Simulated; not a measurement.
# SiH₂O (triplet): wave-function methods side by side, cc-pVDZ

How much of the correlation energy of SiH₂O (triplet) does each wave-function method recover here?

Method: cc-pVDZ, core rule «outside noble gas», up to 6 orbitals frozen; program: unnamed code, Gaussian basis.

To be run: UHF; CCSD(T) on ROHF; CCSD(T) on UHF; BCCD(T) on ROHF; CISD; CCSDT(Q) on ROHF; CCSDT(Q) on UHF; CASSCF and MRCISD+Q, 12 electrons in 10 orbitals; CASSCF and MRCISD+Q(relaxed), 12 electrons in 10 orbitals; CASSCF and NEVPT2, 12 electrons in 10 orbitals.

30 further runs of the same task are left out: 6 for a known fault of the program, 8 that didn't finish, 16 set aside as unsound or not needed.

### 1 What is computed

The geometry is a PBE0/def2-TZVP stationary point (not a proven minimum).

4 atoms, charge 0, spin multiplicity 3.

Atoms are counted from 1 here; the program's logs count them from 0.

Bond lengths: Si1–O2 1.676 Å, Si1–H3 1.466 Å, Si1–H4 1.466 Å. Angles: O2–Si1–H3 114.7°, O2–Si1–H4 114.7°, H3–Si1–H4 130.6°.

In the tables R marks a restricted open-shell determinant and U an unrestricted one; 'valence' is the active space of 12 electrons in 10 orbitals; energies count from the table's Hartree-Fock row.

### 2 UHF

in.yaml reads:

```yaml
crystal:
  periodic: [false, false, false]
  atoms:
    - {symbol: Si, position_ang: [0.000000, 0.000000, 0.554993]}
    - {symbol: O, position_ang: [0.000000, 0.000000, -1.121434]}
    - {symbol: H, position_ang: [0.000000, 1.331946, 1.168229]}
    - {symbol: H, position_ang: [0.000000, -1.331946, 1.168229]}
basis:
  gaussian: {orbitals: cc-pVDZ}
magnetization: {spin_polarized: true, initial_magnetization: 2}
hamiltonian: {xc: hf}
output: {orbitals: {seedname: orbitals}}
```

Started as:

```bash
> dft run in.yaml --threads 1 --pin off --events-out ev --progress --plain --max-ram 2393MiB
```

Output:

```text
Functional definition: HF
  name "HF"
  cite "Fock, Z. Phys. 61, 126 (1930) doi:10.1007/BF01340294"
  parent pbe
  exchange = exact_x
  correlation = 0
398 factors; integrals over basis functions are off by at most 1.0e-3 eV
mean field evaluation 1: about -9924.4951 eV, gradient 2.0e1 eV
mean field evaluation 2: about -9924.5309 eV, gradient 2.0e1 eV
mean field evaluation 4: about -9928.1008 eV, gradient 3.8e0 eV
mean field evaluation 8: about -9928.4210 eV, gradient 2.2e-1 eV
mean field evaluation 16: about -9928.4222 eV, gradient 8.2e-6 eV
mean field evaluation 32: about -9928.3592 eV, gradient 2.0e-1 eV
mean field evaluation 64: about -9926.3001 eV, gradient 4.4e-1 eV
mean field -9928.42216776 eV, -364.8627849390 hartree, gradient 4.0e-6 eV, S^2 2.022658; 3 other end points of the search recorded, 0 dependent functions left out
reference -9928.42216776 eV, -364.8627849390 hartree; 13, 11 occupied and 29, 31 virtual orbitals, 398 factors
Total energy: -9928.42216776 eV, -364.8627849390 hartree
```

Wall time 1.1 s (1 thread of Arm Neoverse V1, shared host).

From the report: ⟨S²⟩ of the determinant 2.023 (pure triplet: 2.00).

### 3 CCSD(T) on ROHF

in.yaml: that of step 2 with these lines changed.

```diff
@@ -9,4 +9,4 @@
   gaussian: {orbitals: cc-pVDZ}
-magnetization: {spin_polarized: true, initial_magnetization: 2}
-hamiltonian: {xc: hf}
-output: {orbitals: {seedname: orbitals}}
+magnetization: {spin_polarized: false, initial_magnetization: 2}
+correlation: {method: ccsd_t, electrons: outside_noble_gas}
+output: {forces: true}
```

Same command.

Output, shortened:

```text
Functional definition: HF
  name "HF"
  cite "Fock, Z. Phys. 61, 126 (1930) doi:10.1007/BF01340294"
  parent pbe
[...]
398 factors; integrals over basis functions are off by at most 1.0e-3 eV
[...]
mean field -9928.21452083 eV, -364.8551540552 hartree, gradient 1.2e-6 eV, S^2 2.000000; 13 other end points of the search recorded, 0 dependent functions left out
[...]
determinant -9928.21452083 eV, -364.8551540552 hartree, with singles and doubles -9935.46109676 eV, -365.1214608085 hartree
determinant -9928.02787504 eV, -364.8482949488 hartree, with singles and doubles -9935.17865504 eV, -365.1110812666 hartree
determinant -9926.10150725 eV, -364.7775022383 hartree, with singles and doubles -9933.42285978 eV, -365.0465569811 hartree
determinant -9924.97654795 eV, -364.7361607463 hartree, with singles and doubles -9932.57799992 eV, -365.0155089537 hartree
[...]
6 core orbitals not correlated: weight in the atoms' cores, before any rotation towards them, 1.000 or more for the frozen orbitals, at most 0.000 for the correlated occupied ones
reference -9928.21452083 eV, -364.8551540552 hartree; 7, 5 occupied and 29, 31 virtual orbitals, 398 factors
second order -6.24256834 eV of doubles, -0.12517567 eV of singles
cycle   1  -7.24796085 eV  change    3.9e-6 eV  update   2.3e-6
[...]
cycle   6  -7.24796035 eV  change    3.9e-8 eV  update   4.7e-8
perturbative correction -0.15353980 eV, -0.0056424836 hartree
[...]
Total energy: -9935.61602099 eV, -365.1271541688 hartree
Atom 0 at     0.000000     0.000000     0.554993 Å, force     0.000000     0.000000     1.492804 eV/Å
Atom 1 at     0.000000     0.000000    -1.121434 Å, force    -0.000000     0.000000    -1.651705 eV/Å
Atom 2 at     0.000000     1.331946     1.168229 Å, force     0.000000     0.103956     0.079451 eV/Å
Atom 3 at     0.000000    -1.331946     1.168229 Å, force    -0.000000    -0.103956     0.079451 eV/Å
Dipole moment:    -0.000000     0.000000     0.292691 e Å
```

Run time: 7 s. Hardware: 1 thread of Arm Neoverse V1, shared host.

From the report: correlation -7.4015 eV; T1 0.025; largest double amplitude 0.05.

### 4 CCSD(T) on UHF

in.yaml: that of step 3 with these lines changed.

```diff
@@ -9,3 +9,3 @@
   gaussian: {orbitals: cc-pVDZ}
-magnetization: {spin_polarized: false, initial_magnetization: 2}
+magnetization: {spin_polarized: true, initial_magnetization: 2}
 correlation: {method: ccsd_t, electrons: outside_noble_gas}
```

Same command.

Output, shortened:

```text
Functional definition: HF
  name "HF"
  cite "Fock, Z. Phys. 61, 126 (1930) doi:10.1007/BF01340294"
  parent pbe
[...]
398 factors; integrals over basis functions are off by at most 1.0e-3 eV
[...]
mean field -9928.42216776 eV, -364.8627849390 hartree, gradient 1.6e-6 eV, S^2 2.022658; 8 other end points of the search recorded, 0 dependent functions left out
determinant -9928.42216776 eV, -364.8627849390 hartree, with singles and doubles -9935.46412765 eV, -365.1215721918 hartree
determinant -9928.24543582 eV, -364.8562901601 hartree, with singles and doubles -9935.18234569 eV, -365.1112168955 hartree
determinant -9926.30727760 eV, -364.7850641592 hartree, with singles and doubles -9933.42687531 eV, -365.0467045490 hartree
determinant -9925.22558742 eV, -364.7453127781 hartree, with singles and doubles -9932.59364010 eV, -365.0160837198 hartree
[...]
6 core orbitals not correlated: weight in the atoms' cores, before any rotation towards them, 1.000 or more for the frozen orbitals, at most 0.000 for the correlated occupied ones
reference -9928.42216776 eV, -364.8627849390 hartree; 7, 5 occupied and 29, 31 virtual orbitals, 398 factors
second order -6.14404147 eV of doubles, -0.00000000 eV of singles
cycle   1  -7.04350523 eV  change    4.3e-6 eV  update   2.5e-6
[...]
cycle   5  -7.04350415 eV  change   -2.2e-7 eV  update   1.0e-7
perturbative correction -0.14958080 eV, -0.0054969930 hartree
[...]
Total energy: -9935.61525271 eV, -365.1271259352 hartree
Atom 0 at     0.000000     0.000000     0.554993 Å, force     0.000000    -0.000000     1.497331 eV/Å
Atom 1 at     0.000000     0.000000    -1.121434 Å, force     0.000000    -0.000000    -1.654242 eV/Å
Atom 2 at     0.000000     1.331946     1.168229 Å, force     0.000000     0.101855     0.078455 eV/Å
Atom 3 at     0.000000    -1.331946     1.168229 Å, force    -0.000000    -0.101855     0.078455 eV/Å
Dipole moment:    -0.000000     0.000000     0.292446 e Å
```

Run time: 5.5 s. Hardware: 1 thread of Arm Neoverse V1, shared host.

From the report: ⟨S²⟩ of the determinant 2.023 (pure triplet: 2.00); correlation -7.1931 eV; T1 0.021; largest double amplitude 0.05.

### 5 BCCD(T) on ROHF

in.yaml: that of step 4 with these lines changed.

```diff
@@ -9,4 +9,3 @@
   gaussian: {orbitals: cc-pVDZ}
-magnetization: {spin_polarized: true, initial_magnetization: 2}
-correlation: {method: ccsd_t, electrons: outside_noble_gas}
-output: {forces: true}
+magnetization: {spin_polarized: false, initial_magnetization: 2}
+correlation: {method: bccd_t, electrons: outside_noble_gas}
```

The command is unchanged.

Output, shortened:

```text
Functional definition: HF
  name "HF"
  cite "Fock, Z. Phys. 61, 126 (1930) doi:10.1007/BF01340294"
  parent pbe
[...]
398 factors; integrals over basis functions are off by at most 1.0e-3 eV
[...]
mean field -9928.21452083 eV, -364.8551540552 hartree, gradient 1.2e-6 eV, S^2 2.000000; 13 other end points of the search recorded, 0 dependent functions left out
[...]
determinant -9928.21452083 eV, -364.8551540552 hartree, with singles and doubles -9935.46109676 eV, -365.1214608085 hartree
determinant -9928.02787504 eV, -364.8482949488 hartree, with singles and doubles -9935.17865504 eV, -365.1110812666 hartree
determinant -9926.10150725 eV, -364.7775022383 hartree, with singles and doubles -9933.42285978 eV, -365.0465569811 hartree
determinant -9924.97654795 eV, -364.7361607463 hartree, with singles and doubles -9932.57799992 eV, -365.0155089537 hartree
determinant -9928.21452083 eV, -364.8551540552 hartree, with singles and doubles -9935.46248556 eV, -365.1215118461 hartree
determinant -9928.02787504 eV, -364.8482949488 hartree, with singles and doubles -9935.17988292 eV, -365.1111263905 hartree
[...]
6 core orbitals not correlated: weight in the atoms' cores, before any rotation towards them, 1.000 or more for the frozen orbitals, at most 0.000 for the correlated occupied ones
reference -9928.21452083 eV, -364.8551540552 hartree; 7, 5 occupied and 29, 31 virtual orbitals, 398 factors
second order -6.24256834 eV of doubles, -0.12517567 eV of singles
cycle   1  -7.23390213 eV  change    1.4e-2 eV  update   7.9e-3
[...]
cycle   9  -7.23283758 eV  change   -4.5e-6 eV  update   6.5e-6
perturbative correction -0.16911915 eV, -0.0062150143 hartree
Total energy: -9935.61647757 eV, -365.1271709481 hartree
```

It took 5.5 s on 1 thread of Arm Neoverse V1, shared host.

From the report: correlation -7.4020 eV; largest double amplitude 0.05.

### 6 CISD

in.yaml: that of step 5 with these lines changed.

```diff
@@ -10,2 +10,2 @@
 magnetization: {spin_polarized: false, initial_magnetization: 2}
-correlation: {method: bccd_t, electrons: outside_noble_gas}
+correlation: {active_space: {ras: {orbitals: [5, 2, 29], electrons: 12, max_holes: 2, max_particles: 2}, fixed_orbitals: true}}
```

Launched as before.

Output:

```text
Functional definition: HF
  name "HF"
  cite "Fock, Z. Phys. 61, 126 (1930) doi:10.1007/BF01340294"
  parent pbe
  exchange = exact_x
  correlation = 0
398 factors; integrals over basis functions are off by at most 1.0e-3 eV
mean field evaluation 1: about -9921.8405 eV, gradient 3.3e1 eV
mean field evaluation 2: about -9921.8714 eV, gradient 3.3e1 eV
mean field evaluation 4: about -9927.6414 eV, gradient 7.5e0 eV
mean field evaluation 8: about -9928.1992 eV, gradient 1.0e0 eV
mean field evaluation 16: about -9928.2145 eV, gradient 1.2e-6 eV
mean field evaluation 32: about -9924.9765 eV, gradient 3.6e-3 eV
mean field evaluation 64: about -9928.2127 eV, gradient 6.9e-2 eV
mean field evaluation 96: about -9928.1624 eV, gradient 4.7e-1 eV
mean field evaluation 128: about -9927.3445 eV, gradient 1.4e1 eV
mean field -9928.21452083 eV, -364.8551540552 hartree, gradient 1.2e-6 eV, S^2 2.000000; 13 other end points of the search recorded, 0 dependent functions left out
reference -9928.21452083 eV, -364.8551540552 hartree; 13, 11 occupied and 29, 31 virtual orbitals, 398 factors
state -9934.95059121 eV, -365.1027000756 hartree
Total energy: -9934.95059121 eV, -365.1027000756 hartree
```

It took 3.5 s on 1 thread of Arm Neoverse V1, shared host.

From the report: 46,884 determinants.

### 7 CCSDT(Q) on ROHF

in.yaml: that of step 6 with these lines changed.

```diff
@@ -10,2 +10,2 @@
 magnetization: {spin_polarized: false, initial_magnetization: 2}
-correlation: {active_space: {ras: {orbitals: [5, 2, 29], electrons: 12, max_holes: 2, max_particles: 2}, fixed_orbitals: true}}
+correlation: {method: ccsdt_q, electrons: outside_noble_gas}
```

Same command.

Output, shortened:

```text
Functional definition: HF
  name "HF"
  cite "Fock, Z. Phys. 61, 126 (1930) doi:10.1007/BF01340294"
  parent pbe
[...]
748 factors; integrals over basis functions are off by at most 2.2e-7 eV
[...]
mean field -9928.21460577 eV, -364.8551571765 hartree, gradient 1.0e-6 eV, S^2 2.000000; 13 other end points of the search recorded, 0 dependent functions left out
[...]
determinant -9928.21460577 eV, -364.8551571765 hartree, with singles and doubles -9935.46117530 eV, -365.1214636947 hartree
determinant -9928.02795996 eV, -364.8482980696 hartree, with singles and doubles -9935.17873722 eV, -365.1110842869 hartree
determinant -9926.10159403 eV, -364.7775054272 hartree, with singles and doubles -9933.42294327 eV, -365.0465600493 hartree
determinant -9924.97665240 eV, -364.7361645849 hartree, with singles and doubles -9932.57811525 eV, -365.0155131923 hartree
determinant -9928.21460577 eV, -364.8551571765 hartree, with singles and doubles -9935.46256424 eV, -365.1215147375 hartree
determinant -9928.02795996 eV, -364.8482980696 hartree, with singles and doubles -9935.17996543 eV, -365.1111294226 hartree
6 core orbitals not correlated: weight in the atoms' cores, before any rotation towards them, 1.000 or more for the frozen orbitals, at most 0.000 for the correlated occupied ones
reference -9928.21460577 eV, -364.8551571765 hartree; 7, 5 occupied and 29, 31 virtual orbitals, 748 factors
second order -6.24259595 eV of doubles, -0.12517546 eV of singles
cycle   1  -6.94209293 eV  change   -5.7e-1 eV  update   7.9e-2
[...]
cycle  19  -7.42853071 eV  change   -2.4e-7 eV  update   8.5e-7
perturbative correction -0.01203385 eV, -0.0004422360 hartree
Total energy: -9935.65517033 eV, -365.1285928808 hartree
```

Wall time 25 s (1 thread of Arm Neoverse V1, shared host); peak memory 0.32 GiB.

From the report: correlation -7.4406 eV; T1 0.026; largest double amplitude 0.06.

[end of part 1 of 2]
